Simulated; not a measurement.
In the unnamed program at the LDA level (PAW), CoSi₂ in the fluorite or antifluorite type structure (Fm-3m) relaxes to a = 5.274 Å. Co has 8 nearest neighbours from 2.28 Å (cubic). Its formation energy from the elements is -0.62 eV/atom, with no fitted shifts.

Electronic character: metallic (no gap).

The bulk modulus is 203 GPa. The relaxed-ion elastic constants in GPa are C11 = 276, C12 = 168, C44 = 100.0. The elastic constants imply a Debye temperature near 561 K. The highest mode at Γ lies at 348 cm⁻¹.

Measured, for comparison: a (Å) 5.365 [room temperature; as given in Ganesh Hegde, R. Chris Bowen, Applied Physics Letters (2014), arXiv:1405.1317] against 5.274; ΔH_f (eV/atom) -0.36 [room temperature; 298 K; as given in Amanda Wang, Ryan Kingsbury, Matthew McDermott et al., Scientific Reports (2021), doi:10.1038/s41598-021-94550-5] against -0.62. The calculation is for a static lattice.

Symmetry was held in the LDA relaxation; of distortions, only those at the zone centre were tested. The run is not spin-polarised. As this level gives no gap, shear constants depend on the k-mesh and smearing (Fermi–Dirac, 0.1 eV here). As this level gives no gap, phonon frequencies hold no LO–TO term and depend on the k-mesh and smearing (Fermi–Dirac, 0.1 eV here). The references are the lowest solids computed at this level, not always the standard phases.

Potentials: the earlier of the program's two PAW sets. The files were generated under PBE; for other functionals the program regenerates the frozen cores, and for LDA and PBEsol the local potential too.
